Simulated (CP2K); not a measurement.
**CH6Si (SMILES C[SiH3]) at PBE0/TZV2P-MOLOPT-PBE0-GTH (core potential)**

Aim: the energy change on altering one bond length of CH6Si at PBE0/TZV2P-MOLOPT-PBE0-GTH (core potential), from 2 runs. 

Program for the calculation: CP2K 2026.2.

**Measured values to compare with.**

From NIST CCCBDB, for the gas: dipole moment 0.74 D.

The runs below are set against these values where they give the same quantity.

### Step 1. The structure to begin with

CH6Si has 8 atoms, charge 0, and is taken as a singlet. As SMILES, `C[SiH3]`. The shape is that of a PBE0-D4/def2-TZVP optimisation.

Bond lengths: C1–Si2 1.871 Å, C1–H3 1.092 Å, C1–H4 1.092 Å, C1–H5 1.092 Å, Si2–H6 1.488 Å, Si2–H7 1.488 Å, Si2–H8 1.488 Å. Some angles: C1–Si2–H6 110.7°, C1–Si2–H7 110.7°, C1–Si2–H8 110.7°, Si2–C1–H3 110.8°, Si2–C1–H4 110.8°, Si2–C1–H5 110.8°, H6–Si2–H7 108.2°, H6–Si2–H8 108.2°, H7–Si2–H8 108.2°, H3–C1–H4 108.1°.

### Step 2. The energy at PBE0/TZV2P-MOLOPT-PBE0-GTH (core potential)

molecule.xyz reads:

```xyz
8

C     -0.181500     0.239740    -0.940300
Si     0.162420    -0.214550     0.841500
H     -1.240470     0.112510    -1.175580
H      0.395470    -0.391420    -1.619800
H      0.086600     1.280720    -1.133860
H     -0.624960     0.646220     1.765390
H      1.605560    -0.040010     1.159870
H     -0.203110    -1.633210     1.102780
```

qs.inp reads:

```
&GLOBAL
    PROJECT_NAME qs
    RUN_TYPE ENERGY
    PRINT_LEVEL MEDIUM
&END GLOBAL
&FORCE_EVAL
    METHOD QS
    &DFT
        BASIS_SET_FILE_NAME BASIS_MOLOPT_UZH
        BASIS_SET_FILE_NAME BASIS_ADMM_UZH
        POTENTIAL_FILE_NAME POTENTIAL_UZH
        # Quickstep
        &QS
            METHOD GPW
            EPS_DEFAULT 1.0E-10
        &END QS
        &MGRID
            CUTOFF 400
            REL_CUTOFF 50
            NGRIDS 4
        &END MGRID
        # no periodic images
        &POISSON
            PERIODIC NONE
            POISSON_SOLVER MULTIPOLE
        &END POISSON
        # self-consistent field
        &SCF
            SCF_GUESS ATOMIC
            EPS_SCF 1.0E-06
            MAX_SCF 80
            ADDED_MOS 10
            &DIAGONALIZATION
                ALGORITHM STANDARD
            &END DIAGONALIZATION
            &MIXING
                METHOD DIRECT_P_MIXING
                ALPHA 0.4
            &END MIXING
        &END SCF
        &XC
            &XC_FUNCTIONAL
                &PBE
                    SCALE_X 0.75
                    SCALE_C 1.0
                &END PBE
            &END XC_FUNCTIONAL
            # exact exchange
            &HF
                FRACTION 0.25
                &SCREENING
                    EPS_SCHWARZ 1.0E-09
                &END SCREENING
                &MEMORY
                    MAX_MEMORY 1050
                &END MEMORY
            &END HF
        &END XC
        &AUXILIARY_DENSITY_MATRIX_METHOD
            ADMM_TYPE ADMMS
            EXCH_CORRECTION_FUNC PBEX
        &END AUXILIARY_DENSITY_MATRIX_METHOD
        &PRINT
            &MOMENTS
                PERIODIC F
                REFERENCE COM
                MAX_MOMENT 1
            &END MOMENTS
            &MO ON
                ENERGIES T
                OCCUPATION_NUMBERS T
                NDIGITS 6
                &EACH
                    QS_SCF 0
                &END EACH
                ADD_LAST NUMERIC
            &END MO
            &HIRSHFELD OFF
            &END HIRSHFELD
        &END PRINT
    &END DFT
    &SUBSYS
        &CELL
            ABC 9.8 9.9 10.4
            PERIODIC NONE
        &END CELL
        &TOPOLOGY
            COORD_FILE_NAME molecule.xyz
            COORD_FILE_FORMAT XYZ
            &CENTER_COORDINATES
            &END CENTER_COORDINATES
        &END TOPOLOGY
        &KIND C
            BASIS_SET ORB TZV2P-MOLOPT-PBE0-GTH-q4
            BASIS_SET AUX_FIT admm-tzp-q4
            POTENTIAL GTH-PBE0-q4
        &END KIND
        &KIND Si
            BASIS_SET ORB TZV2P-MOLOPT-PBE0-GTH-q4
            BASIS_SET AUX_FIT admm-tzp-q4
            POTENTIAL GTH-PBE0-q4
        &END KIND
        &KIND H
            BASIS_SET ORB TZV2P-MOLOPT-PBE0-GTH-q1
            BASIS_SET AUX_FIT admm-tzp-q1
            POTENTIAL GTH-PBE0-q1
        &END KIND
    &END SUBSYS
&END FORCE_EVAL
```

The run is started by

```
$ OMP_NUM_THREADS=1 cp2k.psmp -i qs.inp -o qs.out
```

The log of the run:

```text
CP2K| version string:                                       CP2K version 2026.2
[...]
 GLOBAL| Method name                                                        CP2K
[...]
 GLOBAL| Run type                                                         ENERGY
[...]
 DFT| Spin restricted Kohn-Sham (RKS) calculation                            RKS
 DFT| Multiplicity                                                             1
[...]
 DFT| Charge                                                                   0
[...]
 FUNCTIONAL| PBE:
 QS| Method:                                                                 GPW
[...]
 QS| Density cutoff [a.u.]:                                                200.0
[...]
 QS| Relative density cutoff [a.u.]:                                        25.0
[...]
                             - Atoms:                                          8
[...]
                             - Spherical basis functions:                    142
[...]
 Number of electrons:                                                         14
[...]
     1 P_Mix/Diag. 0.40E+00    2.6     0.78033671       -12.4951728722 -1.25E+01
[...]
    13 DIIS/Diag.  0.11E-05    2.0     0.00000096       -13.1890783516 -2.60E-11
  *** SCF run converged in    13 steps ***
[...]
  Overlap energy of the core charge distribution:               0.00000103849146
  Self energy of the core charge distribution:                -31.83118609816811
  Core Hamiltonian energy:                                      9.32022301818151
  Hartree energy:                                              14.41439647375064
  Exchange-correlation energy:                                 -3.91706601082010
  Hartree-Fock Exchange energy:                                -1.17544677304781
  Total energy:                                               -13.18907835161240
[...]
                     Mulliken Population Analysis
 #  Atom  Element  Kind  Atomic population                           Net charge
       1     C        1          4.336823                             -0.336823
       2     Si       2          3.645983                              0.354017
       3     H        3          0.930675                              0.069325
       4     H        3          0.930574                              0.069426
       5     H        3          0.930665                              0.069335
       6     H        3          1.075270                             -0.075270
       7     H        3          1.074984                             -0.074984
       8     H        3          1.075027                             -0.075027
 # Total charge                             14.000000                  0.000000
[...]
  Dipole moment [Debye]
    X= -0.1489723E+00 Y=  0.1975382E+00 Z= -0.7798527E+00  Total=      0.8181591
 ENERGY| Total FORCE_EVAL ( QS ) energy [hartree]            -13.189078351612403
[...]
```

It took 29 s on 1 thread of Arm Neoverse V2, shared host; peak memory 0.88 GiB.

### Step 3. The distorted shape, same level

molecule.xyz reads:

```xyz
8

C     -0.456629     0.603163    -2.365704
Si     0.162420    -0.214550     0.841500
H     -1.515599     0.475933    -2.600984
H      0.120341    -0.027997    -3.045204
H     -0.188529     1.644143    -2.559264
H     -0.624960     0.646220     1.765390
H      1.605560    -0.040010     1.159870
H     -0.203110    -1.633210     1.102780
```

job.inp reads:

```
&GLOBAL
   PROJECT job
   RUN_TYPE ENERGY
   PRINT_LEVEL MEDIUM
&END

&FORCE_EVAL
   METHOD QUICKSTEP
   &DFT
      BASIS_SET_FILE_NAME BASIS_MOLOPT_UZH
      BASIS_SET_FILE_NAME BASIS_ADMM_UZH
      POTENTIAL_FILE_NAME POTENTIAL_UZH
      CHARGE 0
      MULTIPLICITY 1
      ! Quickstep
      &QS
         METHOD GPW
         EPS_DEFAULT 1.0E-10
      &END
      ! plane-wave cutoff in Ry
      &MGRID
         CUTOFF 400
         REL_CUTOFF 50
         NGRIDS 4
      &END
      &POISSON
         PERIODIC NONE
         POISSON_SOLVER MULTIPOLE
      &END
      &SCF
         SCF_GUESS ATOMIC
         EPS_SCF 1.0E-06
         MAX_SCF 30
         &OT ON
            MINIMIZER DIIS
            PRECONDITIONER FULL_SINGLE_INVERSE
         &END
         &OUTER_SCF
            EPS_SCF 1.0E-06
            MAX_SCF 10
         &END
      &END
      ! functional
      &XC
         &XC_FUNCTIONAL
            &PBE
               SCALE_X 0.75
               SCALE_C 1.0
            &END
         &END
         &HF
            FRACTION 0.25
            &SCREENING
               EPS_SCHWARZ 1.0E-09
               SCREEN_ON_INITIAL_P F
            &END
            &INTERACTION_POTENTIAL
               POTENTIAL_TYPE COULOMB
            &END
            &MEMORY
               MAX_MEMORY 1050
            &END
         &END
      &END
      &AUXILIARY_DENSITY_MATRIX_METHOD
         ADMM_TYPE ADMMS
         EXCH_CORRECTION_FUNC PBEX
      &END
      ! extra output
      &PRINT
         &MOMENTS
            PERIODIC F
            REFERENCE COM
            MAX_MOMENT 1
         &END
         &MO_CUBES
            NLUMO 1
            NHOMO -1
            WRITE_CUBE F
         &END
         &HIRSHFELD OFF
         &END
      &END
   &END
   ! structure
   &SUBSYS
      ! box in angstrom
      &CELL
         ABC [angstrom] 10.1 10.3 11.8
         PERIODIC NONE
      &END
      &TOPOLOGY
         COORD_FILE_NAME molecule.xyz
         COORD_FILE_FORMAT XYZ
         &CENTER_COORDINATES
         &END
      &END
      &KIND C
         BASIS_SET ORB TZV2P-MOLOPT-PBE0-GTH-q4
         BASIS_SET AUX_FIT admm-tzp-q4
         POTENTIAL GTH-PBE0-q4
      &END
      &KIND Si
         BASIS_SET ORB TZV2P-MOLOPT-PBE0-GTH-q4
         BASIS_SET AUX_FIT admm-tzp-q4
         POTENTIAL GTH-PBE0-q4
      &END
      &KIND H
         BASIS_SET ORB TZV2P-MOLOPT-PBE0-GTH-q1
         BASIS_SET AUX_FIT admm-tzp-q1
         POTENTIAL GTH-PBE0-q1
      &END
   &END
&END
```

The run is started by

```
$ OMP_NUM_THREADS=1 cp2k.psmp -i job.inp -o job.out
```

The log of the run (excerpt; [...] marks lines left out):

```text
CP2K| version string:                                       CP2K version 2026.2
[...]
 GLOBAL| Method name                                                        CP2K
[...]
 GLOBAL| Run type                                                         ENERGY
[...]
 DFT| Spin restricted Kohn-Sham (RKS) calculation                            RKS
 DFT| Multiplicity                                                             1
[...]
 DFT| Charge                                                                   0
[...]
 FUNCTIONAL| PBE:
 QS| Method:                                                                 GPW
[...]
 QS| Density cutoff [a.u.]:                                                200.0
[...]
 QS| Relative density cutoff [a.u.]:                                        25.0
[...]
                             - Atoms:                                          8
[...]
                             - Spherical basis functions:                    142
[...]
 Number of electrons:                                                         14
[...]
     1 OT DIIS     0.80E-01    3.3     0.11246881       -12.1210043610 -1.21E+01
[...]
    20 OT DIIS     0.80E-01    2.7     0.00000099       -13.0378147620 -6.21E-10
  *** SCF run converged in    20 steps ***
[...]
  Overlap energy of the core charge distribution:               0.00000103716568
  Self energy of the core charge distribution:                -31.83118609816811
  Core Hamiltonian energy:                                      8.96188478518502
  Hartree energy:                                              14.72557632092559
  Exchange-correlation energy:                                 -3.77299564138170
  Hartree-Fock Exchange energy:                                -1.12109516569925
  Total energy:                                               -13.03781476197276
[...]
                     Mulliken Population Analysis
 #  Atom  Element  Kind  Atomic population                           Net charge
       1     C        1          4.342887                             -0.342887
       2     Si       2          3.762944                              0.237056
       3     H        3          0.923208                              0.076792
[...]
  Dipole moment [Debye]
    X=  0.8345219E-01 Y= -0.1087082E+00 Z=  0.4094154E+00  Total=      0.4317438
[...]
 HOMO - LUMO gap [eV] :    3.416471
 ENERGY| Total FORCE_EVAL ( QS ) energy [hartree]            -13.037814761972765
[...]
```

Run time: 57 s. Hardware: 1 thread of Arm Neoverse V2, shared host; peak memory 1.1 GiB.

### Step 4. Outcome

Level: PBE0/TZV2P-MOLOPT-PBE0-GTH (core potential).

| quantity | value |
| --- | --- |
| first shape: total energy | -13.18908 Eh |
| first shape: dipole moment | 0.82 D |
| first shape: HOMO energy | -9.21 eV |
| first shape: LUMO energy | 0.99 eV |
| first shape: HOMO–LUMO gap | 10.20 eV |
| distorted shape: total energy | -13.03781 Eh |
| distorted shape: dipole moment | 0.43 D |
| distorted shape: HOMO energy | -6.46 eV |
| distorted shape: LUMO energy | -3.04 eV |
| distorted shape: HOMO–LUMO gap | 3.42 eV |
| energy change with the C1–Si2 bond stretched from 1.871 to 3.367 Å | 4.116 eV |

One bond (distorted shape) is far stretched, which a spin-restricted single reference describes badly; a broken-symmetry solution may lie lower. With the C1–Si2 bond stretched from 1.871 to 3.367 Å the energy rises by 4.12 eV (95 kcal/mol). A restricted reference can't describe the breaking bond well at this length. The measured dipole moment is 0.74 D (NIST CCCBDB); the computed value is 0.08 D (11 %) too high.
